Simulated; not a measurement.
# BH₃Cl (doublet): B2PLYP, RPA-PBE over a scan of the distance B1–H4 along a hydrogen transfer, cc-pVDZ

How well do these functionals follow the top wave-function level for BH₃Cl (doublet) over a scan of the distance B1–H4 along a hydrogen transfer?

Program: an electronic-structure code, Gaussian basis. Level of theory: cc-pVDZ, all electrons in the functionals, frozen cores in the correlation of double hybrids and RPA. These are calculated values, not measurements.

Plan: B2PLYP, RPA-PBE, at 1.110 Å; 1.194 Å; 1.238 Å; 1.282 Å; 1.327 Å; 1.371 Å; 1.415 Å; 1.460 Å; 1.504 Å.

19 further runs of the same task are left out: 9 for a known fault of the program, 1 for a mislabelled method, 5 that didn't finish, 4 set aside as unsound or not needed.

### Step 1. What is computed

The geometry derives from fragments relaxed apart (PBE0/def2-TZVP) and kept rigid, so it is no stationary point. A hydrogen atom is moved between rigid fragments.

5 atoms, charge 0, spin multiplicity 2.

Atoms are counted from 1 here; the program's logs count them from 0.

Bond lengths: B1–H2 1.193 Å, B1–H3 1.193 Å, B1–H4 1.193 Å. Angles: H2–B1–H3 120.0°, H2–B1–H4 120.0°, H3–B1–H4 120.0°.

No dispersion term is added.

The geometry shown and the zero of energy belong to the point 1.194 Å. The yardstick, UCCSDT(Q), and other wave-function levels (R restricted, U unrestricted, valence and pair active spaces) come from earlier runs.

### Step 2. B2PLYP, 1.110 Å

File in.yaml:

```yaml
crystal:
  periodic: [false, false, false]
  atoms:
    - {symbol: B, position_ang: [-2.051191, 0.000000, 0.000000]}
    - {symbol: H, position_ang: [-2.647924, 1.033571, 0.000000]}
    - {symbol: H, position_ang: [-2.647924, -1.033571, 0.000000]}
    - {symbol: H, position_ang: [-0.941191, 0.000000, 0.000000]}
    - {symbol: Cl, position_ang: [0.802809, 0.000000, 0.000000]}
basis:
  gaussian: {orbitals: cc-pVDZ}
magnetization: {spin_polarized: true, initial_magnetization: 1}
hamiltonian: {xc: {name: B2PLYP}}
correlation: {electrons: outside_noble_gas}
```

Run with:

```sh
> dft run in.yaml --threads 1 --pin off --events-out ev --progress --plain --max-ram 2393MiB
```

Log:

```text
Functional definition: B2PLYP
  name "B2PLYP"
  cite "Grimme, J. Chem. Phys. 124, 034108 (2006) doi:10.1063/1.2148954"
  cite "Becke, Phys. Rev. A 38, 3098 (1988) doi:10.1103/PhysRevA.38.3098"
  cite "Lee, Yang & Parr, Phys. Rev. B 37, 785 (1988) doi:10.1103/PhysRevB.37.785"
  parameter a = 0.53
  parameter c = 0.27
  exchange = (1 - a)*b88_x + a*exact_x
  correlation = (1 - c)*lyp_c + c*(mp2_os + mp2_ss)
457 factors; integrals over basis functions are off by at most 1.1e-3 eV
mean field evaluation 1: about -13237.3839 eV, gradient 6.2e0 eV
mean field evaluation 2: about -13237.4005 eV, gradient 6.2e0 eV
mean field evaluation 4: about -13237.8153 eV, gradient 8.9e-1 eV
mean field evaluation 8: about -13237.8297 eV, gradient 3.3e-2 eV
mean field evaluation 16: about -13237.8297 eV, gradient 5.4e-6 eV
mean field -13237.82968185 eV, -486.4812678849 hartree, gradient 5.5e-6 eV, S^2 0.755977; 2 other end points of the search recorded, 0 dependent functions left out
6 core orbitals not correlated: weight in the atoms' cores, before any rotation towards them, 1.000 or more for the frozen orbitals, at most 0.000 for the correlated occupied ones
reference -13237.82981030 eV, -486.4812726052 hartree; 7, 6 occupied and 34, 35 virtual orbitals, 457 factors
second order -7.14741180 eV of doubles, -0.00000000 eV of singles
Total energy: -13239.75961149 eV, -486.5521914908 hartree
```

Run time: 1.8 s. Hardware: 1 thread of Arm Neoverse V1, shared host.

From the report: ⟨S²⟩ of the determinant 0.756 (pure doublet: 0.75).

### Step 3. B2PLYP, 1.194 Å

File in.yaml:

```yaml
crystal:
  periodic: [false, false, false]
  atoms:
    - {symbol: B, position_ang: [-2.052898, 0.000000, 0.000000]}
    - {symbol: H, position_ang: [-2.649631, 1.033571, 0.000000]}
    - {symbol: H, position_ang: [-2.649631, -1.033571, 0.000000]}
    - {symbol: H, position_ang: [-0.859433, 0.000000, 0.000000]}
    - {symbol: Cl, position_ang: [0.801102, 0.000000, 0.000000]}
basis:
  gaussian: {orbitals: cc-pVDZ}
magnetization: {spin_polarized: true, initial_magnetization: 1}
hamiltonian: {xc: {name: B2PLYP}}
correlation: {electrons: outside_noble_gas}
```

The command is unchanged.

Log, cut to the lines that bear on the results:

```text
Functional definition: B2PLYP
  name "B2PLYP"
  cite "Grimme, J. Chem. Phys. 124, 034108 (2006) doi:10.1063/1.2148954"
  cite "Becke, Phys. Rev. A 38, 3098 (1988) doi:10.1103/PhysRevA.38.3098"
  cite "Lee, Yang & Parr, Phys. Rev. B 37, 785 (1988) doi:10.1103/PhysRevB.37.785"
[...]
457 factors; integrals over basis functions are off by at most 1.2e-3 eV
[...]
mean field -13237.96270651 eV, -486.4861564508 hartree, gradient 8.4e-6 eV, S^2 0.757433; 2 other end points of the search recorded, 0 dependent functions left out
6 core orbitals not correlated: weight in the atoms' cores, before any rotation towards them, 1.000 or more for the frozen orbitals, at most 0.000 for the correlated occupied ones
reference -13237.96283479 eV, -486.4861611650 hartree; 7, 6 occupied and 34, 35 virtual orbitals, 457 factors
second order -7.26251319 eV of doubles, -0.00000000 eV of singles
Total energy: -13239.92371335 eV, -486.5582221230 hartree
```

It took 1.8 s on 1 thread of Arm Neoverse V1, shared host.

From the report: ⟨S²⟩ of the determinant 0.757 (pure doublet: 0.75).

### Step 4. B2PLYP, 1.238 Å

File in.yaml:

```yaml
crystal:
  periodic: [false, false, false]
  atoms:
    - {symbol: B, position_ang: [-2.053809, 0.000000, 0.000000]}
    - {symbol: H, position_ang: [-2.650542, 1.033571, 0.000000]}
    - {symbol: H, position_ang: [-2.650542, -1.033571, 0.000000]}
    - {symbol: H, position_ang: [-0.815809, 0.000000, 0.000000]}
    - {symbol: Cl, position_ang: [0.800191, 0.000000, 0.000000]}
basis:
  gaussian: {orbitals: cc-pVDZ}
magnetization: {spin_polarized: true, initial_magnetization: 1}
hamiltonian: {xc: {name: B2PLYP}}
correlation: {electrons: outside_noble_gas}
```

Launched as before.

Log, cut to the lines that bear on the results:

```text
Functional definition: B2PLYP
  name "B2PLYP"
  cite "Grimme, J. Chem. Phys. 124, 034108 (2006) doi:10.1063/1.2148954"
  cite "Becke, Phys. Rev. A 38, 3098 (1988) doi:10.1103/PhysRevA.38.3098"
  cite "Lee, Yang & Parr, Phys. Rev. B 37, 785 (1988) doi:10.1103/PhysRevB.37.785"
[...]
457 factors; integrals over basis functions are off by at most 1.2e-3 eV
[...]
mean field -13237.97228649 eV, -486.4865085087 hartree, gradient 2.3e-6 eV, S^2 0.758319; 0 other end points of the search recorded, 0 dependent functions left out
6 core orbitals not correlated: weight in the atoms' cores, before any rotation towards them, 1.000 or more for the frozen orbitals, at most 0.000 for the correlated occupied ones
reference -13237.97241479 eV, -486.4865132236 hartree; 7, 6 occupied and 34, 35 virtual orbitals, 457 factors
second order -7.32095990 eV of doubles, -0.00000000 eV of singles
Total energy: -13239.94907396 eV, -486.5591541083 hartree
```

Wall time 1.6 s (1 thread of Arm Neoverse V1, shared host).

From the report: ⟨S²⟩ of the determinant 0.758 (pure doublet: 0.75).

From 1.194 Å: -0.025 eV.

### Step 5. B2PLYP, 1.282 Å

File in.yaml:

```yaml
crystal:
  periodic: [false, false, false]
  atoms:
    - {symbol: B, position_ang: [-2.054708, 0.000000, 0.000000]}
    - {symbol: H, position_ang: [-2.651442, 1.033571, 0.000000]}
    - {symbol: H, position_ang: [-2.651442, -1.033571, 0.000000]}
    - {symbol: H, position_ang: [-0.772708, 0.000000, 0.000000]}
    - {symbol: Cl, position_ang: [0.799292, 0.000000, 0.000000]}
basis:
  gaussian: {orbitals: cc-pVDZ}
magnetization: {spin_polarized: true, initial_magnetization: 1}
hamiltonian: {xc: {name: B2PLYP}}
correlation: {electrons: outside_noble_gas}
```

Launched as before.

Log, cut to the lines that bear on the results:

```text
Functional definition: B2PLYP
  name "B2PLYP"
  cite "Grimme, J. Chem. Phys. 124, 034108 (2006) doi:10.1063/1.2148954"
  cite "Becke, Phys. Rev. A 38, 3098 (1988) doi:10.1103/PhysRevA.38.3098"
  cite "Lee, Yang & Parr, Phys. Rev. B 37, 785 (1988) doi:10.1103/PhysRevB.37.785"
[...]
455 factors; integrals over basis functions are off by at most 1.6e-3 eV
[...]
mean field -13237.95604811 eV, -486.4859117592 hartree, gradient 2.4e-6 eV, S^2 0.759145; 0 other end points of the search recorded, 0 dependent functions left out
6 core orbitals not correlated: weight in the atoms' cores, before any rotation towards them, 1.000 or more for the frozen orbitals, at most 0.000 for the correlated occupied ones
reference -13237.95617653 eV, -486.4859164783 hartree; 7, 6 occupied and 34, 35 virtual orbitals, 455 factors
second order -7.37283497 eV of doubles, -0.00000000 eV of singles
Total energy: -13239.94684197 eV, -486.5590720840 hartree
```

It took 1.5 s on 1 thread of Arm Neoverse V1, shared host.

From the report: ⟨S²⟩ of the determinant 0.759 (pure doublet: 0.75).

From 1.194 Å: -0.023 eV.

### Step 6. B2PLYP, 1.327 Å

File in.yaml:

```yaml
crystal:
  periodic: [false, false, false]
  atoms:
    - {symbol: B, position_ang: [-2.055629, 0.000000, 0.000000]}
    - {symbol: H, position_ang: [-2.652362, 1.033571, 0.000000]}
    - {symbol: H, position_ang: [-2.652362, -1.033571, 0.000000]}
    - {symbol: H, position_ang: [-0.728629, 0.000000, 0.000000]}
    - {symbol: Cl, position_ang: [0.798371, 0.000000, 0.000000]}
basis:
  gaussian: {orbitals: cc-pVDZ}
magnetization: {spin_polarized: true, initial_magnetization: 1}
hamiltonian: {xc: {name: B2PLYP}}
correlation: {electrons: outside_noble_gas}
```

The command is unchanged.

Log, cut to the lines that bear on the results:

```text
Functional definition: B2PLYP
  name "B2PLYP"
  cite "Grimme, J. Chem. Phys. 124, 034108 (2006) doi:10.1063/1.2148954"
  cite "Becke, Phys. Rev. A 38, 3098 (1988) doi:10.1103/PhysRevA.38.3098"
  cite "Lee, Yang & Parr, Phys. Rev. B 37, 785 (1988) doi:10.1103/PhysRevB.37.785"
[...]
455 factors; integrals over basis functions are off by at most 1.4e-3 eV
[...]
mean field -13237.92316020 eV, -486.4847031509 hartree, gradient 2.6e-6 eV, S^2 0.759773; 0 other end points of the search recorded, 0 dependent functions left out
6 core orbitals not correlated: weight in the atoms' cores, before any rotation towards them, 1.000 or more for the frozen orbitals, at most 0.000 for the correlated occupied ones
reference -13237.92328885 eV, -486.4847078784 hartree; 7, 6 occupied and 34, 35 virtual orbitals, 455 factors
second order -7.41650868 eV of doubles, -0.00000000 eV of singles
Total energy: -13239.92574619 eV, -486.5582968285 hartree
```

Run time: 1.5 s. Hardware: 1 thread of Arm Neoverse V1, shared host.

From the report: ⟨S²⟩ of the determinant 0.760 (pure doublet: 0.75).

From 1.194 Å: -0.002 eV.

### Step 7. B2PLYP, 1.371 Å

File in.yaml:

```yaml
crystal:
  periodic: [false, false, false]
  atoms:
    - {symbol: B, position_ang: [-2.056528, 0.000000, 0.000000]}
    - {symbol: H, position_ang: [-2.653262, 1.033571, 0.000000]}
    - {symbol: H, position_ang: [-2.653262, -1.033571, 0.000000]}
    - {symbol: H, position_ang: [-0.685528, 0.000000, 0.000000]}
    - {symbol: Cl, position_ang: [0.797472, 0.000000, 0.000000]}
basis:
  gaussian: {orbitals: cc-pVDZ}
magnetization: {spin_polarized: true, initial_magnetization: 1}
hamiltonian: {xc: {name: B2PLYP}}
correlation: {electrons: outside_noble_gas}
```

The command is unchanged.

Log, cut to the lines that bear on the results:

```text
Functional definition: B2PLYP
  name "B2PLYP"
  cite "Grimme, J. Chem. Phys. 124, 034108 (2006) doi:10.1063/1.2148954"
  cite "Becke, Phys. Rev. A 38, 3098 (1988) doi:10.1103/PhysRevA.38.3098"
  cite "Lee, Yang & Parr, Phys. Rev. B 37, 785 (1988) doi:10.1103/PhysRevB.37.785"
[...]
455 factors; integrals over basis functions are off by at most 1.2e-3 eV
[...]
mean field -13237.88231301 eV, -486.4832020441 hartree, gradient 2.2e-6 eV, S^2 0.760008; 0 other end points of the search recorded, 0 dependent functions left out
6 core orbitals not correlated: weight in the atoms' cores, before any rotation towards them, 1.000 or more for the frozen orbitals, at most 0.000 for the correlated occupied ones
reference -13237.88244198 eV, -486.4832067839 hartree; 7, 6 occupied and 34, 35 virtual orbitals, 455 factors
second order -7.44710119 eV of doubles, -0.00000000 eV of singles
Total energy: -13239.89315930 eV, -486.5570992825 hartree
```

It took 1.5 s on 1 thread of Arm Neoverse V1, shared host.

From the report: ⟨S²⟩ of the determinant 0.760 (pure doublet: 0.75).

From 1.194 Å: +0.031 eV.

### Step 8. B2PLYP, 1.415 Å

File in.yaml:

```yaml
crystal:
  periodic: [false, false, false]
  atoms:
    - {symbol: B, position_ang: [-2.057428, 0.000000, 0.000000]}
    - {symbol: H, position_ang: [-2.654162, 1.033571, 0.000000]}
    - {symbol: H, position_ang: [-2.654162, -1.033571, 0.000000]}
    - {symbol: H, position_ang: [-0.642428, 0.000000, 0.000000]}
    - {symbol: Cl, position_ang: [0.796572, 0.000000, 0.000000]}
basis:
  gaussian: {orbitals: cc-pVDZ}
magnetization: {spin_polarized: true, initial_magnetization: 1}
hamiltonian: {xc: {name: B2PLYP}}
correlation: {electrons: outside_noble_gas}
```

Same command.

Log, cut to the lines that bear on the results:

```text
Functional definition: B2PLYP
  name "B2PLYP"
  cite "Grimme, J. Chem. Phys. 124, 034108 (2006) doi:10.1063/1.2148954"
  cite "Becke, Phys. Rev. A 38, 3098 (1988) doi:10.1103/PhysRevA.38.3098"
  cite "Lee, Yang & Parr, Phys. Rev. B 37, 785 (1988) doi:10.1103/PhysRevB.37.785"
[...]
455 factors; integrals over basis functions are off by at most 1.1e-3 eV
[...]
mean field -13237.83683835 eV, -486.4815308814 hartree, gradient 4.2e-6 eV, S^2 0.759758; 0 other end points of the search recorded, 0 dependent functions left out
6 core orbitals not correlated: weight in the atoms' cores, before any rotation towards them, 1.000 or more for the frozen orbitals, at most 0.000 for the correlated occupied ones
reference -13237.83696775 eV, -486.4815356367 hartree; 7, 6 occupied and 34, 35 virtual orbitals, 455 factors
second order -7.46368855 eV of doubles, -0.00000000 eV of singles
Total energy: -13239.85216366 eV, -486.5555927204 hartree
```

Wall time 1.5 s (1 thread of Arm Neoverse V1, shared host).

From the report: ⟨S²⟩ of the determinant 0.760 (pure doublet: 0.75).

From 1.194 Å: +0.072 eV.

### Step 9. B2PLYP, 1.460 Å

File in.yaml:

```yaml
crystal:
  periodic: [false, false, false]
  atoms:
    - {symbol: B, position_ang: [-2.058349, 0.000000, 0.000000]}
    - {symbol: H, position_ang: [-2.655082, 1.033571, 0.000000]}
    - {symbol: H, position_ang: [-2.655082, -1.033571, 0.000000]}
    - {symbol: H, position_ang: [-0.598349, 0.000000, 0.000000]}
    - {symbol: Cl, position_ang: [0.795651, 0.000000, 0.000000]}
basis:
  gaussian: {orbitals: cc-pVDZ}
magnetization: {spin_polarized: true, initial_magnetization: 1}
hamiltonian: {xc: {name: B2PLYP}}
correlation: {electrons: outside_noble_gas}
```

The command is unchanged.

Log, cut to the lines that bear on the results:

```text
Functional definition: B2PLYP
  name "B2PLYP"
  cite "Grimme, J. Chem. Phys. 124, 034108 (2006) doi:10.1063/1.2148954"
  cite "Becke, Phys. Rev. A 38, 3098 (1988) doi:10.1103/PhysRevA.38.3098"
  cite "Lee, Yang & Parr, Phys. Rev. B 37, 785 (1988) doi:10.1103/PhysRevB.37.785"
[...]
455 factors; integrals over basis functions are off by at most 1.3e-3 eV
[...]
mean field -13237.78566573 eV, -486.4796503223 hartree, gradient 1.9e-6 eV, S^2 0.759012; 0 other end points of the search recorded, 0 dependent functions left out
6 core orbitals not correlated: weight in the atoms' cores, before any rotation towards them, 1.000 or more for the frozen orbitals, at most 0.000 for the correlated occupied ones
reference -13237.78579563 eV, -486.4796550957 hartree; 7, 6 occupied and 34, 35 virtual orbitals, 455 factors
second order -7.46546922 eV of doubles, -0.00000000 eV of singles
Total energy: -13239.80147232 eV, -486.5537298478 hartree
```

It took 1.5 s on 1 thread of Arm Neoverse V1, shared host.

From the report: ⟨S²⟩ of the determinant 0.759 (pure doublet: 0.75).

From 1.194 Å: +0.122 eV.

### Step 10. B2PLYP, 1.504 Å

File in.yaml:

```yaml
crystal:
  periodic: [false, false, false]
  atoms:
    - {symbol: B, position_ang: [-2.059248, 0.000000, 0.000000]}
    - {symbol: H, position_ang: [-2.655982, 1.033571, 0.000000]}
    - {symbol: H, position_ang: [-2.655982, -1.033571, 0.000000]}
    - {symbol: H, position_ang: [-0.555248, 0.000000, 0.000000]}
    - {symbol: Cl, position_ang: [0.794752, 0.000000, 0.000000]}
basis:
  gaussian: {orbitals: cc-pVDZ}
magnetization: {spin_polarized: true, initial_magnetization: 1}
hamiltonian: {xc: {name: B2PLYP}}
correlation: {electrons: outside_noble_gas}
```

The command is unchanged.

Log, cut to the lines that bear on the results:

```text
Functional definition: B2PLYP
  name "B2PLYP"
  cite "Grimme, J. Chem. Phys. 124, 034108 (2006) doi:10.1063/1.2148954"
  cite "Becke, Phys. Rev. A 38, 3098 (1988) doi:10.1103/PhysRevA.38.3098"
  cite "Lee, Yang & Parr, Phys. Rev. B 37, 785 (1988) doi:10.1103/PhysRevB.37.785"
[...]
456 factors; integrals over basis functions are off by at most 1.4e-3 eV
[...]
mean field -13237.72682818 eV, -486.4774880822 hartree, gradient 3.8e-6 eV, S^2 0.757937; 0 other end points of the search recorded, 0 dependent functions left out
6 core orbitals not correlated: weight in the atoms' cores, before any rotation towards them, 1.000 or more for the frozen orbitals, at most 0.000 for the correlated occupied ones
reference -13237.72695858 eV, -486.4774928742 hartree; 7, 6 occupied and 34, 35 virtual orbitals, 456 factors
second order -7.45318840 eV of doubles, -0.00000000 eV of singles
Total energy: -13239.73931945 eV, -486.5514457720 hartree
```

It took 1.5 s on 1 thread of Arm Neoverse V1, shared host.

From the report: ⟨S²⟩ of the determinant 0.758 (pure doublet: 0.75).

From 1.194 Å: +0.184 eV.

### Step 11. RPA-PBE, 1.110 Å

File in.yaml:

```yaml
crystal:
  periodic: [false, false, false]
  atoms:
    - {symbol: B, position_ang: [-2.051191, 0.000000, 0.000000]}
    - {symbol: H, position_ang: [-2.647924, 1.033571, 0.000000]}
    - {symbol: H, position_ang: [-2.647924, -1.033571, 0.000000]}
    - {symbol: H, position_ang: [-0.941191, 0.000000, 0.000000]}
    - {symbol: Cl, position_ang: [0.802809, 0.000000, 0.000000]}
basis:
  gaussian: {orbitals: cc-pVDZ}
magnetization: {spin_polarized: true, initial_magnetization: 1}
hamiltonian: {xc: {name: PBE}}
correlation: {method: rpa, electrons: outside_noble_gas}
```

The command is unchanged.

Log, cut to the lines that bear on the results:

```text
Functional definition: PBE
  name "PBE"
  cite "Perdew, Burke & Ernzerhof, Phys. Rev. Lett. 77, 3865 (1996) doi:10.1103/PhysRevLett.77.3865"
  parent pbe
[...]
457 factors; integrals over basis functions are off by at most 1.1e-3 eV
[...]
mean field -13238.12135705 eV, -486.4919867508 hartree, gradient 3.1e-6 eV, S^2 0.751561; 0 other end points of the search recorded, 0 dependent functions left out
6 core orbitals not correlated: weight in the atoms' cores, before any rotation towards them, 1.000 or more for the frozen orbitals, at most 0.000 for the correlated occupied ones
reference -13219.64133309 eV, -485.8128583965 hartree; 7, 6 occupied and 34, 35 virtual orbitals, 457 factors
Total energy: -13230.87770282 eV, -486.2257873675 hartree
```

Run time: 1.3 s. Hardware: 1 thread of Arm Neoverse V1, shared host.

From the report: ⟨S²⟩ of the determinant 0.752 (pure doublet: 0.75).

### Step 12. RPA-PBE, 1.194 Å

File in.yaml:

```yaml
crystal:
  periodic: [false, false, false]
  atoms:
    - {symbol: B, position_ang: [-2.052898, 0.000000, 0.000000]}
    - {symbol: H, position_ang: [-2.649631, 1.033571, 0.000000]}
    - {symbol: H, position_ang: [-2.649631, -1.033571, 0.000000]}
    - {symbol: H, position_ang: [-0.859433, 0.000000, 0.000000]}
    - {symbol: Cl, position_ang: [0.801102, 0.000000, 0.000000]}
basis:
  gaussian: {orbitals: cc-pVDZ}
magnetization: {spin_polarized: true, initial_magnetization: 1}
hamiltonian: {xc: {name: PBE}}
correlation: {method: rpa, electrons: outside_noble_gas}
```

The command is unchanged.

Log, cut to the lines that bear on the results:

```text
Functional definition: PBE
  name "PBE"
  cite "Perdew, Burke & Ernzerhof, Phys. Rev. Lett. 77, 3865 (1996) doi:10.1103/PhysRevLett.77.3865"
  parent pbe
[...]
457 factors; integrals over basis functions are off by at most 1.2e-3 eV
[...]
mean field -13238.34498211 eV, -486.5002048200 hartree, gradient 2.4e-6 eV, S^2 0.751722; 0 other end points of the search recorded, 0 dependent functions left out
6 core orbitals not correlated: weight in the atoms' cores, before any rotation towards them, 1.000 or more for the frozen orbitals, at most 0.000 for the correlated occupied ones
reference -13219.74775266 eV, -485.8167692435 hartree; 7, 6 occupied and 34, 35 virtual orbitals, 457 factors
Total energy: -13231.04145164 eV, -486.2318050258 hartree
```

Run time: 1.3 s. Hardware: 1 thread of Arm Neoverse V1, shared host.

From the report: ⟨S²⟩ of the determinant 0.752 (pure doublet: 0.75).

### Step 13. RPA-PBE, 1.238 Å

File in.yaml:

```yaml
crystal:
  periodic: [false, false, false]
  atoms:
    - {symbol: B, position_ang: [-2.053809, 0.000000, 0.000000]}
    - {symbol: H, position_ang: [-2.650542, 1.033571, 0.000000]}
    - {symbol: H, position_ang: [-2.650542, -1.033571, 0.000000]}
    - {symbol: H, position_ang: [-0.815809, 0.000000, 0.000000]}
    - {symbol: Cl, position_ang: [0.800191, 0.000000, 0.000000]}
basis:
  gaussian: {orbitals: cc-pVDZ}
magnetization: {spin_polarized: true, initial_magnetization: 1}
hamiltonian: {xc: {name: PBE}}
correlation: {method: rpa, electrons: outside_noble_gas}
```

Same command.

Log, cut to the lines that bear on the results:

```text
Functional definition: PBE
  name "PBE"
  cite "Perdew, Burke & Ernzerhof, Phys. Rev. Lett. 77, 3865 (1996) doi:10.1103/PhysRevLett.77.3865"
  parent pbe
[...]
457 factors; integrals over basis functions are off by at most 1.2e-3 eV
[...]
mean field -13238.39778024 eV, -486.5021451154 hartree, gradient 9.9e-6 eV, S^2 0.751839; 0 other end points of the search recorded, 0 dependent functions left out
6 core orbitals not correlated: weight in the atoms' cores, before any rotation towards them, 1.000 or more for the frozen orbitals, at most 0.000 for the correlated occupied ones
reference -13219.74755273 eV, -485.8167618960 hartree; 7, 6 occupied and 34, 35 virtual orbitals, 457 factors
Total energy: -13231.06479753 eV, -486.2326629714 hartree
```

It took 1.3 s on 1 thread of Arm Neoverse V1, shared host.

From the report: ⟨S²⟩ of the determinant 0.752 (pure doublet: 0.75).

From 1.194 Å: -0.023 eV.

(Continued in part 2 of 2.)
